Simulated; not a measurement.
# Chalcopyrite ZnSiP2

Level of theory: r²SCAN+rVV10 (PAW).

Run with plane-wave cutoff 560 eV, 10×10×10 k mesh, Fermi–Dirac smearing 0.01 eV, scalar-relativistic PAW data made under PBE.

Cell: relaxed at this level.

```yaml
equilibrium_volume_per_atom: 18.77 Å³/atom
bulk modulus B0: 96.1 GPa
lattice_parameter_a: 5.363 Å
c axis length: 10.442 Å
band_gap: 1.49 eV (direct)
pressure derivative B′ of the bulk modulus: 4.4
```

Measured, for comparison: band gap 2.1 eV (temperature not stated, no zero-point or thermal correction, single crystal, optical, our sources range from 2.07 to 2.30; as tabulated in Martinez et al. (2015), arXiv:1506.05371); lattice constant a 5.399 Å, lattice parameter c 10.450 Å (293 K, no zero-point or thermal correction; as tabulated in Martinez et al. (2015), arXiv:1506.05371). Computed (rounded) less measured: band gap -0.61 eV (-0.58 eV to -0.81 eV over the range), lattice constant a -0.7 %, lattice parameter c -0.1 %. A static lattice is as a rule a little smaller and stiffer than an uncorrected measurement, which can account for part of this.

Note: the bulk modulus comes from volumes at which shape and atoms were relaxed.

Static lattice: no zero-point or thermal effects.

Computing time: very roughly 30 core-minutes.
